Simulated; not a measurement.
According to LDA (plane waves, PAW), Pb in the fcc (Cu type) structure (Fm-3m) relaxes to a = 4.882 Å. Pb has 12 nearest neighbours from 3.45 Å (cuboctahedral).

Electronic character: metallic (no gap).

The bulk modulus is 526 kbar. The relaxed-ion elastic constants in GPa are C11 = 59.4, C12 = 48.2, C44 = 19.5. The elastic constants imply a Debye temperature near 110 K.

Measured, for comparison: a (Å) 4.902 [static lattice; 0 K; as given in Gábor I. Csonka, John P. Perdew, Adrienn Ruzsinszky et al., Physical Review B (2009), arXiv:0903.4037] against 4.882; B₀ (GPa) 47.0 [static lattice; 0 K; as given in H. Levämäki, M. P. J. Punkkinen, K. Kokko et al., Physical Review B (2014), arXiv:1402.3671] against 52.6; C11 (GPa) 50.0 [temperature not stated; as given in Tobias Brink, Lena Langenohl, Hanna Bishara et al., Physical review. B. (2023), arXiv:2211.14170] against 59.4. The calculation is for a static lattice.

The cell was relaxed with LDA under the symmetry of its start. As this level gives no gap, shear constants depend on the k-mesh and smearing (Fermi–Dirac, 0.1 eV here). Spin–orbit coupling is left out wherever it is not named.

Potentials: the later of the program's two PAW sets.
